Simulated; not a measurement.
# AlH− (doublet): correlated methods under varied settings at distance Al1–H2 = 3.141 Å

What do other methods and options give for AlH− (doublet) at this geometry, and how long do they take?

Program: an electronic-structure code, Gaussian basis. Level of theory: the settings change from run to run. These are calculated values, not measurements.

19 further runs of the same task are left out: 11 that didn't finish, 8 set aside as unsound or not needed.

### 1 The system

The geometry derives from a PBE0/def2-TZVPD stationary point (not a proven minimum). One bond is set to the value named and the two fragments are kept rigid.

2 atoms, charge -1, spin multiplicity 2.

Atoms are counted from 1 here; the program's logs count them from 0.

No contacts short enough for the rule that draws bonds.

### 2 CISDT/STO-3G

Input file in.yaml:

```yaml
crystal:
  periodic: [false, false, false]
  atoms:
    - {symbol: Al, position_ang: [0.000000, 0.000000, 0.000000]}
    - {symbol: H, position_ang: [0.000000, 0.000000, 3.141000]}
basis:
  gaussian: {orbitals: STO-3G}
total_charge: -1
magnetization: {spin_polarized: false, initial_magnetization: 1}
correlation: {active_space: {ras: {orbitals: [2, 1, 2], electrons: 5, max_holes: 3, max_particles: 3}, fixed_orbitals: true}}
output: {forces: true}
```

Run with:

```bash
$ dft run in.yaml --threads 1 --pin off --events-out ev --progress --plain --max-ram 2393MiB
```

The program printed:

```text
Functional definition: HF
  name "HF"
  cite "Fock, Z. Phys. 61, 126 (1930) doi:10.1007/BF01340294"
  parent pbe
  exchange = exact_x
  correlation = 0
101 factors; integrals over basis functions are off by at most 1.6e-5 eV
mean field evaluation 1: about -6504.2526 eV, gradient 5.0e0 eV
mean field evaluation 2: about -6504.2556 eV, gradient 5.0e0 eV
mean field evaluation 4: about -6504.5676 eV, gradient 3.3e-1 eV
mean field evaluation 8: about -6504.5690 eV, gradient 4.5e-6 eV
mean field evaluation 16: about -6503.8576 eV, gradient 1.2e-2 eV
mean field evaluation 32: about -6504.2134 eV, gradient 1.0e0 eV
mean field -6504.56895728 eV, -239.0385002250 hartree, gradient 7.7e-6 eV, S^2 0.750000; 9 other end points of the search recorded, 0 dependent functions left out
reference -6504.56895728 eV, -239.0385002250 hartree; 8, 7 occupied and 2, 3 virtual orbitals, 101 factors
state -6505.25698553 eV, -239.0637847966 hartree
the calculation of the forces begins
Total energy: -6505.25698553 eV, -239.0637847966 hartree
Atom 0 at     0.000000     0.000000     0.000000 Å, force     0.000000     0.000000     1.135307 eV/Å
Atom 1 at     0.000000     0.000000     3.141000 Å, force    -0.000000    -0.000000    -1.135307 eV/Å
Dipole moment:    -0.000000    -0.000000    -2.430301 e Å
```

It took 0.06 s on 1 thread of Arm Neoverse V2, shared host.

From the report: 23 determinants.

### 3 NEVPT2(5,5)/aug-cc-pVDZ

Input file in.yaml:

```yaml
crystal:
  periodic: [false, false, false]
  atoms:
    - {symbol: Al, position_ang: [0.000000, 0.000000, 0.000000]}
    - {symbol: H, position_ang: [0.000000, 0.000000, 3.141000]}
basis:
  gaussian: {orbitals: aug-cc-pVDZ, point_charges: [{charge: 1.00, position_ang: [3.318, -0.042, -0.095]}]}
total_charge: -1
magnetization: {spin_polarized: false, initial_magnetization: 1}
correlation: {method: sc_nevpt2, electrons: all, active_space: {window: {electrons: 5, orbitals: 5}}}
```

Launched as before.

The program printed:

```text
Functional definition: HF
  name "HF"
  cite "Fock, Z. Phys. 61, 126 (1930) doi:10.1007/BF01340294"
  parent pbe
  exchange = exact_x
  correlation = 0
356 factors; integrals over basis functions are off by at most 6.3e-4 eV
mean field evaluation 1: about -6599.8091 eV, gradient 9.0e0 eV
mean field evaluation 2: about -6599.8097 eV, gradient 9.0e0 eV
mean field evaluation 4: about -6601.0547 eV, gradient 7.8e-1 eV
mean field evaluation 8: about -6601.0664 eV, gradient 9.9e-4 eV
mean field evaluation 16: about -6600.8123 eV, gradient 9.5e-1 eV
mean field evaluation 32: about -6601.0649 eV, gradient 2.9e-1 eV
mean field -6601.89268268 eV, -242.6150811648 hartree, gradient 1.5e-6 eV, S^2 0.750000; 6 other end points of the search recorded, 0 dependent functions left out
reference -6601.89268268 eV, -242.6150811648 hartree; 8, 7 occupied and 28, 29 virtual orbitals, 356 factors
state -6602.63383074 eV, -242.6423178536 hartree
state -6602.63383074 eV, -242.6423178536 hartree; corrected -6603.34126326 eV, -242.6683155195 hartree
state -6602.43745108 eV, -242.6351010343 hartree
state -6602.43745108 eV, -242.6351010343 hartree; corrected -6603.39425810 eV, -242.6702630438 hartree
state -6602.43745108 eV, -242.6351010343 hartree; corrected -6603.39425810 eV, -242.6702630438 hartree
the orbitals are reached from a further start. From the first start the search ends at -6602.63376432 eV, -242.6423154129 hartree
WARN: the results are in doubt because another end's mean lies 0.196 eV lower, and its corrected mean 0.053 eV higher
Total energy: -6603.39425810 eV, -242.6702630438 hartree
In doubt: another end's mean lies 0.196 eV lower, and its corrected mean 0.053 eV higher
```

Run time: 0.72 s. Hardware: 1 thread of Arm Neoverse V2, shared host.

From the report: 100 determinants; active occupations 1.94, 1.78, 1.00, 0.21, 0.06. Mind the lines of doubt at the end of the log.

### 4 HF/6-31G

Input file in.yaml:

```yaml
crystal:
  periodic: [false, false, false]
  atoms:
    - {symbol: Al, position_ang: [0.000000, 0.000000, 0.000000]}
    - {symbol: H, position_ang: [0.000000, 0.000000, 3.141000]}
basis:
  gaussian: {orbitals: 6-31G}
total_charge: -1
magnetization: {spin_polarized: false, initial_magnetization: 1}
hamiltonian: {xc: hf}
output: {orbitals: {seedname: orbitals}}
```

Same command.

The program printed:

```text
Functional definition: HF
  name "HF"
  cite "Fock, Z. Phys. 61, 126 (1930) doi:10.1007/BF01340294"
  parent pbe
  exchange = exact_x
  correlation = 0
171 factors; integrals over basis functions are off by at most 2.2e-4 eV
mean field evaluation 1: about -6593.5125 eV, gradient 8.4e0 eV
mean field evaluation 2: about -6593.5149 eV, gradient 8.4e0 eV
mean field evaluation 4: about -6594.5377 eV, gradient 6.3e-1 eV
mean field evaluation 8: about -6594.5348 eV, gradient 1.8e-3 eV
mean field evaluation 16: about -6594.5163 eV, gradient 4.4e-1 eV
mean field evaluation 32: about -6594.4991 eV, gradient 1.7e0 eV
mean field -6594.53476697 eV, -242.3446827500 hartree, gradient 5.5e-5 eV, S^2 0.750000; 0 other end points of the search recorded, 0 dependent functions left out
reference -6594.53476697 eV, -242.3446827500 hartree; 8, 7 occupied and 7, 8 virtual orbitals, 171 factors
Total energy: -6594.53476697 eV, -242.3446827500 hartree
```

It took 0.09 s on 1 thread of Arm Neoverse V2, shared host.

### 5 BCCD(T) on UHF/cc-pVTZ

Input file in.yaml:

```yaml
crystal:
  periodic: [false, false, false]
  atoms:
    - {symbol: Al, position_ang: [0.000000, 0.000000, 0.000000]}
    - {symbol: H, position_ang: [0.000000, 0.000000, 3.141000]}
basis:
  gaussian: {orbitals: cc-pVTZ}
total_charge: -1
magnetization: {spin_polarized: true, initial_magnetization: 1}
correlation: {method: bccd_t, electrons: outside_noble_gas}
scf: {lower_state_search: off}
output: {forces: true}
```

Same command.

The program printed:

```text
Functional definition: HF
  name "HF"
  cite "Fock, Z. Phys. 61, 126 (1930) doi:10.1007/BF01340294"
  parent pbe
  exchange = exact_x
  correlation = 0
these checks for a lower state are left out or cut short: starts, cluster_reference, orbital_swaps, neighbouring_geometries, increment
286 factors; integrals over basis functions are off by at most 2.5e-3 eV
mean field evaluation 1: about -6594.7520 eV, gradient 6.7e0 eV
mean field evaluation 2: about -6594.7570 eV, gradient 6.7e0 eV
mean field evaluation 4: about -6595.6781 eV, gradient 9.7e-1 eV
mean field evaluation 8: about -6595.6978 eV, gradient 9.9e-2 eV
mean field evaluation 16: about -6595.7163 eV, gradient 3.2e-1 eV
mean field -6595.74500602 eV, -242.3891582149 hartree, gradient 7.1e-6 eV, S^2 1.106358; 0 other end points of the search recorded, 0 dependent functions left out
5 core orbitals not correlated: weight in the atoms' cores, before any rotation towards them, 1.000 or more for the frozen orbitals, at most 0.000 for the correlated occupied ones
reference -6595.74500602 eV, -242.3891582149 hartree; 3, 2 occupied and 40, 41 virtual orbitals, 286 factors
second order -1.65467083 eV of doubles, -0.00000000 eV of singles
cycle   1  -2.05000886 eV  change   -4.0e-1 eV  update   7.9e-2
cycle   2  -2.29110251 eV  change   -2.4e-1 eV  update   4.6e-2
cycle   3  -2.34104883 eV  change   -5.0e-2 eV  update   3.3e-2
cycle   4  -2.43615096 eV  change   -9.5e-2 eV  update   2.7e-2
cycle   5  -2.44421051 eV  change   -8.1e-3 eV  update   1.9e-2
cycle   6  -2.44563931 eV  change   -1.4e-3 eV  update   1.3e-2
cycle   7  -2.41903722 eV  change    2.7e-2 eV  update   7.3e-3
cycle   8  -2.42963948 eV  change   -1.1e-2 eV  update   3.3e-3
cycle   9  -2.41634829 eV  change    1.3e-2 eV  update   1.7e-3
cycle  10  -2.42169841 eV  change   -5.4e-3 eV  update   1.7e-3
cycle  11  -2.42221289 eV  change   -5.1e-4 eV  update   5.1e-4
cycle  12  -2.42268067 eV  change   -4.7e-4 eV  update   1.8e-4
cycle  13  -2.42266716 eV  change    1.4e-5 eV  update   4.9e-5
cycle  14  -2.42260270 eV  change    6.4e-5 eV  update   2.5e-5
cycle  15  -2.42258248 eV  change    2.0e-5 eV  update   1.3e-5
cycle  16  -2.42258813 eV  change   -5.6e-6 eV  update   6.9e-6
cycle  17  -2.42259187 eV  change   -3.7e-6 eV  update   3.8e-6
cycle  18  -2.42259377 eV  change   -1.9e-6 eV  update   1.9e-6
cycle  19  -2.42259388 eV  change   -1.1e-7 eV  update   1.1e-6
cycle  20  -2.42259405 eV  change   -1.7e-7 eV  update   4.0e-7
cycle  21  -2.42259415 eV  change   -9.6e-8 eV  update   1.8e-7
perturbative correction -0.10038959 eV, -0.0036892493 hartree
the calculation of the forces begins
Total energy: -6598.26798976 eV, -242.4818761570 hartree
Atom 0 at     0.000000     0.000000     0.000000 Å, force    -0.000000     0.000000     0.922248 eV/Å
Atom 1 at     0.000000     0.000000     3.141000 Å, force     0.000000    -0.000000    -0.922248 eV/Å
Dipole moment:    -0.000000    -0.000000    -1.256087 e Å
Checks for a lower state left out: starts, cluster_reference, orbital_swaps, neighbouring_geometries, increment
```

Wall time 1.9 s (1 thread of Arm Neoverse V2, shared host).

From the report: ⟨S²⟩ of the determinant 1.106 (pure doublet: 0.75); correlation -2.5230 eV; largest double amplitude 0.14.

### 6 CCSDT on UHF/aug-cc-pVDZ

Input file in.yaml:

```yaml
crystal:
  periodic: [false, false, false]
  atoms:
    - {symbol: Al, position_ang: [0.000000, 0.000000, 0.000000]}
    - {symbol: H, position_ang: [0.000000, 0.000000, 3.141000]}
basis:
  gaussian: {orbitals: aug-cc-pVDZ}
total_charge: -1
magnetization: {spin_polarized: true, initial_magnetization: 1}
correlation: {method: ccsdt, electrons: outside_noble_gas}
scf: {omitted_lower_state_checks: [cluster_reference]}
```

The command is unchanged.

The program printed:

```text
Functional definition: HF
  name "HF"
  cite "Fock, Z. Phys. 61, 126 (1930) doi:10.1007/BF01340294"
  parent pbe
  exchange = exact_x
  correlation = 0
these checks for a lower state are left out or cut short: cluster_reference
602 factors; integrals over basis functions are off by at most 2.2e-7 eV
mean field evaluation 1: about -6594.0484 eV, gradient 6.5e0 eV
mean field evaluation 2: about -6594.0486 eV, gradient 6.5e0 eV
mean field evaluation 4: about -6595.5821 eV, gradient 1.4e0 eV
mean field evaluation 8: about -6595.7678 eV, gradient 9.9e-2 eV
mean field evaluation 16: about -6595.7730 eV, gradient 1.2e0 eV
mean field evaluation 32: about -6594.4791 eV, gradient 4.8e-3 eV
mean field evaluation 64: about -6594.4190 eV, gradient 7.3e0 eV
mean field evaluation 96: about -6595.7657 eV, gradient 6.4e-2 eV
mean field evaluation 128: about -6595.7172 eV, gradient 6.9e-1 eV
mean field evaluation 160: about -6595.1457 eV, gradient 3.3e0 eV
mean field evaluation 192: about -6595.7664 eV, gradient 3.6e-3 eV
mean field evaluation 224: about -6595.7568 eV, gradient 5.6e-1 eV
mean field evaluation 256: about -6595.7663 eV, gradient 7.5e-3 eV
mean field evaluation 288: about -6595.7656 eV, gradient 1.5e-1 eV
mean field evaluation 320: about -6595.7664 eV, gradient 1.0e-2 eV
mean field -6595.82104774 eV, -242.3919526965 hartree, gradient 2.1e-6 eV, S^2 1.107450; 20 other end points of the search recorded, 0 dependent functions left out
5 core orbitals not correlated: weight in the atoms' cores, before any rotation towards them, 1.000 or more for the frozen orbitals, at most 0.000 for the correlated occupied ones
reference -6595.82104774 eV, -242.3919526965 hartree; 3, 2 occupied and 28, 29 virtual orbitals, 602 factors
second order -1.49632354 eV of doubles, -0.00000000 eV of singles
cycle   1  -1.93047389 eV  change   -4.3e-1 eV  update   9.1e-2
cycle   2  -2.26755784 eV  change   -3.4e-1 eV  update   5.6e-2
cycle   3  -2.34670813 eV  change   -7.9e-2 eV  update   3.5e-2
cycle   4  -2.42999718 eV  change   -8.3e-2 eV  update   2.5e-2
cycle   5  -2.45839138 eV  change   -2.8e-2 eV  update   1.6e-2
cycle   6  -2.46730411 eV  change   -8.9e-3 eV  update   8.8e-3
cycle   7  -2.47728410 eV  change   -1.0e-2 eV  update   5.6e-3
cycle   8  -2.48238597 eV  change   -5.1e-3 eV  update   3.4e-3
cycle   9  -2.48282406 eV  change   -4.4e-4 eV  update   2.2e-3
cycle  10  -2.48454489 eV  change   -1.7e-3 eV  update   1.4e-3
cycle  11  -2.48477500 eV  change   -2.3e-4 eV  update   9.0e-4
cycle  12  -2.48567484 eV  change   -9.0e-4 eV  update   5.6e-4
cycle  13  -2.48595467 eV  change   -2.8e-4 eV  update   3.8e-4
cycle  14  -2.48590216 eV  change    5.3e-5 eV  update   2.6e-4
cycle  15  -2.48576833 eV  change    1.3e-4 eV  update   1.6e-4
cycle  16  -2.48568703 eV  change    8.1e-5 eV  update   9.9e-5
cycle  17  -2.48562713 eV  change    6.0e-5 eV  update   5.4e-5
cycle  18  -2.48555727 eV  change    7.0e-5 eV  update   2.8e-5
cycle  19  -2.48551985 eV  change    3.7e-5 eV  update   1.4e-5
cycle  20  -2.48551528 eV  change    4.6e-6 eV  update   7.4e-6
cycle  21  -2.48551459 eV  change    6.9e-7 eV  update   5.0e-6
cycle  22  -2.48551524 eV  change   -6.5e-7 eV  update   3.0e-6
cycle  23  -2.48551409 eV  change    1.1e-6 eV  update   1.3e-6
cycle  24  -2.48551228 eV  change    1.8e-6 eV  update   7.9e-7
cycle  25  -2.48551143 eV  change    8.5e-7 eV  update   5.0e-7
cycle  26  -2.48551110 eV  change    3.3e-7 eV  update   3.7e-7
Total energy: -6598.30655885 eV, -242.4832935448 hartree
Checks for a lower state left out: cluster_reference
```

Run time: 3.4 s. Hardware: 1 thread of Arm Neoverse V2, shared host.

From the report: ⟨S²⟩ of the determinant 1.107 (pure doublet: 0.75); correlation -2.4855 eV; T1 0.098; largest double amplitude 0.09.

### 7 CCSD(T) on UHF/def2-SVPD

Input file in.yaml:

```yaml
crystal:
  periodic: [false, false, false]
  atoms:
    - {symbol: Al, position_ang: [0.000000, 0.000000, 0.000000]}
    - {symbol: H, position_ang: [0.000000, 0.000000, 3.141000]}
basis:
  gaussian: {orbitals: def2-SVPD}
total_charge: -1
magnetization: {spin_polarized: true, initial_magnetization: 1}
correlation: {method: ccsd_t, electrons: outside_noble_gas}
scf: {omitted_lower_state_checks: [cluster_reference]}
```

Same command.

The program printed:

```text
Functional definition: HF
  name "HF"
  cite "Fock, Z. Phys. 61, 126 (1930) doi:10.1007/BF01340294"
  parent pbe
  exchange = exact_x
  correlation = 0
these checks for a lower state are left out or cut short: cluster_reference
291 factors; integrals over basis functions are off by at most 6.9e-4 eV
mean field evaluation 1: about -6592.2448 eV, gradient 6.6e0 eV
mean field evaluation 2: about -6592.2449 eV, gradient 6.6e0 eV
mean field evaluation 4: about -6593.1360 eV, gradient 7.2e-1 eV
mean field evaluation 8: about -6593.1527 eV, gradient 1.1e-1 eV
mean field evaluation 16: about -6593.1507 eV, gradient 1.2e0 eV
mean field evaluation 32: about -6591.2875 eV, gradient 1.9e-4 eV
mean field evaluation 64: about -6593.2016 eV, gradient 3.3e-1 eV
mean field evaluation 96: about -6593.2020 eV, gradient 1.3e-1 eV
mean field evaluation 128: about -6592.6716 eV, gradient 3.8e0 eV
mean field evaluation 160: about -6591.6239 eV, gradient 8.0e0 eV
mean field evaluation 192: about -6591.1920 eV, gradient 2.0e0 eV
mean field evaluation 224: about -6593.1542 eV, gradient 1.0e-1 eV
mean field evaluation 256: about -6593.1414 eV, gradient 5.0e-2 eV
mean field evaluation 288: about -6593.1428 eV, gradient 8.2e-2 eV
mean field evaluation 320: about -6593.2035 eV, gradient 7.8e-2 eV
mean field -6593.20376906 eV, -242.2957694788 hartree, gradient 1.5e-6 eV, S^2 1.097425; 20 other end points of the search recorded, 0 dependent functions left out
5 core orbitals not correlated: weight in the atoms' cores, before any rotation towards them, 1.000 or more for the frozen orbitals, at most 0.000 for the correlated occupied ones
reference -6593.20376906 eV, -242.2957694788 hartree; 3, 2 occupied and 24, 25 virtual orbitals, 291 factors
second order -1.45057965 eV of doubles, -0.00000000 eV of singles
cycle   1  -1.86197043 eV  change   -4.1e-1 eV  update   8.3e-2
cycle   2  -2.11654433 eV  change   -2.5e-1 eV  update   4.8e-2
cycle   3  -2.17987158 eV  change   -6.3e-2 eV  update   3.0e-2
cycle   4  -2.23837391 eV  change   -5.9e-2 eV  update   2.0e-2
cycle   5  -2.26218040 eV  change   -2.4e-2 eV  update   1.2e-2
cycle   6  -2.26526799 eV  change   -3.1e-3 eV  update   5.2e-3
cycle   7  -2.27192034 eV  change   -6.7e-3 eV  update   2.2e-3
cycle   8  -2.27034566 eV  change    1.6e-3 eV  update   1.3e-3
cycle   9  -2.27023656 eV  change    1.1e-4 eV  update   7.4e-4
cycle  10  -2.27106174 eV  change   -8.3e-4 eV  update   3.2e-4
cycle  11  -2.27100351 eV  change    5.8e-5 eV  update   1.5e-4
cycle  12  -2.27108994 eV  change   -8.6e-5 eV  update   7.5e-5
cycle  13  -2.27103291 eV  change    5.7e-5 eV  update   3.9e-5
cycle  14  -2.27103418 eV  change   -1.3e-6 eV  update   2.1e-5
cycle  15  -2.27103680 eV  change   -2.6e-6 eV  update   1.1e-5
cycle  16  -2.27102890 eV  change    7.9e-6 eV  update   5.1e-6
cycle  17  -2.27102601 eV  change    2.9e-6 eV  update   2.3e-6
perturbative correction -0.06996934 eV, -0.0025713257 hartree
Total energy: -6595.54476441 eV, -242.3817994712 hartree
Checks for a lower state left out: cluster_reference
```

It took 1.1 s on 1 thread of Arm Neoverse V2, shared host.

From the report: ⟨S²⟩ of the determinant 1.097 (pure doublet: 0.75); correlation -2.3410 eV; T1 0.085; largest double amplitude 0.10.

### 8 CISD/def2-SVPD

Input file in.yaml:

```yaml
crystal:
  periodic: [false, false, false]
  atoms:
    - {symbol: Al, position_ang: [0.000000, 0.000000, 0.000000]}
    - {symbol: H, position_ang: [0.000000, 0.000000, 3.141000]}
basis:
  gaussian: {orbitals: def2-SVPD}
total_charge: -1
magnetization: {spin_polarized: false, initial_magnetization: 1}
correlation: {active_space: {ras: {orbitals: [2, 1, 24], electrons: 5, max_holes: 2, max_particles: 2}, fixed_orbitals: true}}
```

The command is unchanged.

The program printed:

```text
Functional definition: HF
  name "HF"
  cite "Fock, Z. Phys. 61, 126 (1930) doi:10.1007/BF01340294"
  parent pbe
  exchange = exact_x
  correlation = 0
291 factors; integrals over basis functions are off by at most 6.9e-4 eV
mean field evaluation 1: about -6590.3303 eV, gradient 1.0e1 eV
mean field evaluation 2: about -6590.3299 eV, gradient 1.0e1 eV
mean field evaluation 4: about -6592.0478 eV, gradient 1.1e0 eV
mean field evaluation 8: about -6592.1412 eV, gradient 7.4e-4 eV
mean field evaluation 16: about -6592.6112 eV, gradient 1.1e0 eV
mean field evaluation 32: about -6592.1410 eV, gradient 6.5e-3 eV
mean field evaluation 64: about -6593.0537 eV, gradient 9.5e-2 eV
mean field evaluation 96: about -6592.1397 eV, gradient 6.5e-1 eV
mean field -6593.05383939 eV, -242.2902596653 hartree, gradient 1.3e-6 eV, S^2 0.750000; 12 other end points of the search recorded, 0 dependent functions left out
reference -6593.05383939 eV, -242.2902596653 hartree; 8, 7 occupied and 24, 25 virtual orbitals, 291 factors
state -6595.36810391 eV, -242.3753073175 hartree
Total energy: -6595.36810391 eV, -242.3753073175 hartree
```

Wall time 0.69 s (1 thread of Arm Neoverse V2, shared host).

From the report: 1,915 determinants.

(Continued in part 2 of 2.)
